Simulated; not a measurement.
**H2S (triplet): correlated methods under varied settings at distance H1–H2 along a hydrogen transfer = 0.745 Å**

Aim: run H2S (triplet) at one geometry under a spread of methods and options, and see what each costs and gives.

Program: an electronic-structure code, Gaussian basis. Level of theory: the settings change from run to run. These are calculated values, not measurements.

8 further runs of the same task are left out: 1 for a mislabelled method, 6 that didn't finish, 1 set aside as unsound or not needed.

## (1) The system

The geometry derives from fragments relaxed apart (PBE0/def2-TZVP) and kept rigid, so it is no stationary point. A hydrogen atom is moved between rigid fragments.

3 atoms, charge 0, spin multiplicity 3.

Atoms are counted from 1 here; the program's logs count them from 0.

Bond lengths: H1–H2 0.745 Å.

## (2) NEVPT2(4,3)/def2-mTZVP

File in.yaml:

```yaml
crystal:
  periodic: [false, false, false]
  atoms:
    - {symbol: H, position_ang: [0.000000, 0.000000, -1.164333]}
    - {symbol: H, position_ang: [0.000000, 0.000000, -0.419333]}
    - {symbol: S, position_ang: [0.000000, 0.000000, 1.583667]}
basis:
  gaussian: {orbitals: def2-mTZVP}
magnetization: {spin_polarized: false, initial_magnetization: 2}
hamiltonian: {pseudopotentials: {relativity: scalar}}
correlation: {method: sc_nevpt2, electrons: outside_noble_gas, active_space: {window: {electrons: 4, orbitals: 3}, states: [{multiplicity: 3, weights: [1, 0.5, 1]}]}}
```

Run with:

```bash
$ dft run in.yaml --threads 1 --pin off --events-out ev --progress --plain --max-ram 2393MiB
```

The log of the run:

```text
Functional definition: HF
  name "HF"
  cite "Fock, Z. Phys. 61, 126 (1930) doi:10.1007/BF01340294"
  parent pbe
  exchange = exact_x
  correlation = 0
395 factors; integrals over basis functions are off by at most 2.6e-7 eV
mean field evaluation 1: about -10872.2653 eV, gradient 7.0e0 eV
mean field evaluation 2: about -10872.2637 eV, gradient 7.0e0 eV
mean field evaluation 4: about -10872.8597 eV, gradient 4.9e-1 eV
mean field evaluation 8: about -10872.8616 eV, gradient 2.5e-4 eV
mean field evaluation 16: about -10872.8616 eV, gradient 2.1e-6 eV
mean field evaluation 32: about -10872.6001 eV, gradient 3.4e-1 eV
mean field evaluation 64: about -10872.5759 eV, gradient 9.6e-7 eV
mean field -10872.86158738 eV, -399.5702934461 hartree, gradient 2.1e-6 eV, S^2 2.000000; 9 other end points of the search recorded, 0 dependent functions left out
reference -10872.86158738 eV, -399.5702934461 hartree; 10, 8 occupied and 18, 20 virtual orbitals, 395 factors
state -10872.83987753 eV, -399.5694956238 hartree
state -10872.82190504 eV, -399.5688351467 hartree
state -10872.55017769 eV, -399.5588493510 hartree
state -10872.83987753 eV, -399.5694956238 hartree; corrected -10875.84552072 eV, -399.6799509737 hartree
state -10872.82190504 eV, -399.5688351467 hartree; corrected -10875.83937985 eV, -399.6797253008 hartree
state -10872.55017769 eV, -399.5588493510 hartree; corrected -10875.53745145 eV, -399.6686296366 hartree
Total energy: -10875.72106484 eV, -399.6753773042 hartree
Relativity: scalar
```

Wall time 0.33 s (1 thread of Arm Neoverse V2, shared host).

From the report: 2 determinants; active occupations (of the averaged states) 1.40, 1.40, 1.20.

## (3) HF/cc-pVDZ

File in.yaml:

```yaml
crystal:
  periodic: [false, false, false]
  atoms:
    - {symbol: H, position_ang: [0.000000, 0.000000, -1.164333]}
    - {symbol: H, position_ang: [0.000000, 0.000000, -0.419333]}
    - {symbol: S, position_ang: [0.000000, 0.000000, 1.583667]}
basis:
  gaussian: {orbitals: cc-pVDZ}
magnetization: {spin_polarized: true, initial_magnetization: 2}
hamiltonian: {xc: hf}
output: {orbitals: {seedname: orbitals}}
```

The command is unchanged.

The log of the run:

```text
Functional definition: HF
  name "HF"
  cite "Fock, Z. Phys. 61, 126 (1930) doi:10.1007/BF01340294"
  parent pbe
  exchange = exact_x
  correlation = 0
276 factors; integrals over basis functions are off by at most 1.6e-3 eV
mean field evaluation 1: about -10846.1990 eV, gradient 6.3e0 eV
mean field evaluation 2: about -10846.2011 eV, gradient 6.3e0 eV
mean field evaluation 4: about -10846.7071 eV, gradient 5.1e-1 eV
mean field evaluation 8: about -10846.7122 eV, gradient 1.7e-3 eV
mean field evaluation 16: about -10845.2234 eV, gradient 1.2e1 eV
mean field evaluation 32: about -10846.6262 eV, gradient 2.8e0 eV
mean field evaluation 64: about -10846.7039 eV, gradient 5.0e-1 eV
mean field -10846.71216640 eV, -398.6093199497 hartree, gradient 3.2e-6 eV, S^2 2.010382; 4 other end points of the search recorded, 0 dependent functions left out
reference -10846.71216640 eV, -398.6093199497 hartree; 10, 8 occupied and 18, 20 virtual orbitals, 276 factors
Total energy: -10846.71216640 eV, -398.6093199497 hartree
```

Wall time 0.18 s (1 thread of Arm Neoverse V2, shared host).

From the report: ⟨S²⟩ of the determinant 2.010 (pure triplet: 2.00).

## (4) BCCD(T) on UHF/6-31++G**

in.yaml: that of step 3 with these lines changed.

```diff
@@ -7,5 +7,5 @@
 basis:
-  gaussian: {orbitals: cc-pVDZ}
+  gaussian: {orbitals: "6-31++G**"}
 magnetization: {spin_polarized: true, initial_magnetization: 2}
-hamiltonian: {xc: hf}
-output: {orbitals: {seedname: orbitals}}
+correlation: {method: bccd_t, electrons: valence}
+output: {forces: true}
```

Launched as before.

The log of the run, cut to the lines that bear on the results:

```text
Functional definition: HF
  name "HF"
  cite "Fock, Z. Phys. 61, 126 (1930) doi:10.1007/BF01340294"
  parent pbe
[...]
304 factors; integrals over basis functions are off by at most 8.4e-4 eV
[...]
mean field -10846.23994429 eV, -398.5919661073 hartree, gradient 2.3e-6 eV, S^2 2.010214; 9 other end points of the search recorded, 0 dependent functions left out
determinant -10846.23994429 eV, -398.5919661073 hartree, with singles and doubles -10849.88591538 eV, -398.7259530732 hartree
determinant -10845.96605202 eV, -398.5819007520 hartree, with singles and doubles -10849.60801257 eV, -398.7157403334 hartree
determinant -10846.23994429 eV, -398.5919661073 hartree, with singles and doubles -10849.87224405 eV, -398.7254506611 hartree
determinant -10845.96605202 eV, -398.5819007520 hartree, with singles and doubles -10849.59139228 eV, -398.7151295490 hartree
5 core orbitals not correlated: weight in the atoms' cores, before any rotation towards them, 1.000 or more for the frozen orbitals, at most 0.000 for the correlated occupied ones
reference -10846.23994429 eV, -398.5919661073 hartree; 5, 3 occupied and 25, 27 virtual orbitals, 304 factors
second order -2.95162568 eV of doubles, -0.00000000 eV of singles
cycle   1  -3.63097616 eV  change    1.3e-3 eV  update   1.4e-3
[...]
cycle   9  -3.63040391 eV  change    3.7e-8 eV  update   1.6e-7
perturbative correction -0.04985776 eV, -0.0018322388 hartree
[...]
Total energy: -10849.92020596 eV, -398.7272132290 hartree
Atom 0 at     0.000000     0.000000    -1.164333 Å, force     0.000000     0.000000    -0.177215 eV/Å
Atom 1 at     0.000000     0.000000    -0.419333 Å, force     0.000000     0.000000    -0.764156 eV/Å
Atom 2 at     0.000000     0.000000     1.583667 Å, force    -0.000000     0.000000     0.941371 eV/Å
Dipole moment:     0.000000    -0.000000    -0.053906 e Å
```

Wall time 2 s (1 thread of Arm Neoverse V2, shared host).

From the report: ⟨S²⟩ of the determinant 2.010 (pure triplet: 2.00); correlation -3.6803 eV; largest double amplitude 0.05.

## (5) CCSD(T) on UHF/def2-SVP

in.yaml: that of step 4 with these lines changed.

```diff
@@ -7,5 +7,5 @@
 basis:
-  gaussian: {orbitals: "6-31++G**"}
+  gaussian: {orbitals: def2-SVP}
 magnetization: {spin_polarized: true, initial_magnetization: 2}
-correlation: {method: bccd_t, electrons: valence}
-output: {forces: true}
+correlation: {method: ccsd_t, electrons: valence}
+scf: {lower_state_search: light}
```

The command is unchanged.

The log of the run, cut to the lines that bear on the results:

```text
Functional definition: HF
  name "HF"
  cite "Fock, Z. Phys. 61, 126 (1930) doi:10.1007/BF01340294"
  parent pbe
[...]
262 factors; integrals over basis functions are off by at most 1.2e-3 eV
[...]
mean field -10843.16925108 eV, -398.4791202132 hartree, gradient 1.2e-6 eV, S^2 2.009839; 8 other end points of the search recorded, 0 dependent functions left out
determinant -10843.16925108 eV, -398.4791202132 hartree, with singles and doubles -10846.94244768 eV, -398.6177826307 hartree
determinant -10842.92282754 eV, -398.4700643151 hartree, with singles and doubles -10846.69562300 eV, -398.6087119908 hartree
determinant -10843.16925108 eV, -398.4791202132 hartree, with singles and doubles -10846.94237265 eV, -398.6177798734 hartree
determinant -10842.92282754 eV, -398.4700643151 hartree, with singles and doubles -10846.69557988 eV, -398.6087104063 hartree
5 core orbitals not correlated: weight in the atoms' cores, before any rotation towards them, 1.000 or more for the frozen orbitals, at most 0.000 for the correlated occupied ones
reference -10843.16925108 eV, -398.4791202132 hartree; 5, 3 occupied and 18, 20 virtual orbitals, 262 factors
second order -3.05971046 eV of doubles, -0.00000000 eV of singles
cycle   1  -3.77312643 eV  change   -4.9e-6 eV  update   1.7e-6
perturbative correction -0.04081464 eV, -0.0014999105 hartree
Total energy: -10846.98319215 eV, -398.6192799623 hartree
```

Wall time 0.69 s (1 thread of Arm Neoverse V2, shared host).

From the report: ⟨S²⟩ of the determinant 2.010 (pure triplet: 2.00); correlation -3.8139 eV; T1 0.008; largest double amplitude 0.05.

## (6) All runs side by side

| level | correlated | functions | energy (eV) | time |
| --- | --- | --- | --- | --- |
| NEVPT2(4,3)/def2-mTZVP (mean of several states, relativity set) | outside noble gas | 28 | -10875.7211 | 0.33 s |
| HF/cc-pVDZ |  | 28 | -10846.7122 | 0.18 s |
| BCCD(T) on UHF/6-31++G** | valence | 35 | -10849.9202 | 2 s |
| CCSD(T) on UHF/def2-SVP | valence | 28 | -10846.9832 | 0.69 s |

## (7) Summary of results

| quantity | value |
| --- | --- |
| runs | 4 |
| quickest | HF/cc-pVDZ, 0.18 s |
| slowest | BCCD(T) on UHF/6-31++G**, 2 s |

What this shows: Total energies in different bases, with other cores or another treatment of relativity can't be set against each other. BCCD(T) on UHF/6-31++G** took 11 times as long as HF/cc-pVDZ; the jobs differ in more than the method.
